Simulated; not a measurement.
In DFT-r²SCAN with PAW potentials, SnTe in the rock salt structure (Fm-3m) relaxes to a = 6.376 Å. Sn has 6 nearest neighbours from 3.19 Å (octahedral); Te has 6 nearest neighbours from 3.19 Å (octahedral). Its formation energy from the elements is -0.26 eV/atom, with no fitted shifts.

It is gapped at this level: 0.14 eV (direct). The valence maximum lies at L and the conduction minimum at L (4 equivalent valleys). HSE06 on the same cell gives 0.25 eV. Gap from r²SCAN with spin–orbit coupling: 0.09 eV. Electrons at the band edge weigh 0.065, 0.12, 0.12 mₑ (principal values). The hole mass is 0.018, 0.018, 0.068 mₑ (principal values).

The bulk modulus is 43.8 GPa. The relaxed-ion elastic constants in GPa are C11 = 126, C12 = 3.7, C44 = 18.4. The elastic constants imply a Debye temperature near 227 K. Bader charges are Sn +0.70, Te -0.70 e.

Measured, for comparison: gap (eV) 0.30 [bulk gap, ARPES or transport; 0 K or low temperature; 4 K; as given in Yoichi Ando, Journal of the Physical Society of Japan (2013), arXiv:1304.5693] against 0.14 (0.09 with spin–orbit coupling); HSE06 0.25; a (Å) 6.316 [room temperature; as given in Ayanesh Maiti, Ankita Singh, Kartik K. Iyer et al., Applied Physics Letters (2022), arXiv:2109.01420] against 6.376; B₀ (GPa) 37.8 [temperature not stated; as given in Cormac Toher, Corey Oses, Jose J. Plata et al., Physical Review Materials (2017), arXiv:1611.05714] against 43.8. The calculation is for a static lattice.

Symmetry was held in the r²SCAN relaxation. At this level the phase is dynamically unstable (imaginary phonons). The references are the lowest solids computed at this level, not always the standard phases. Scalar-relativistic: spin–orbit coupling is off unless named, which matters more the heavier the elements.

Potentials: the earlier of the program's two PAW sets. The files were generated under PBE; for other functionals the program regenerates the frozen cores, and for LDA and PBEsol the local potential too.
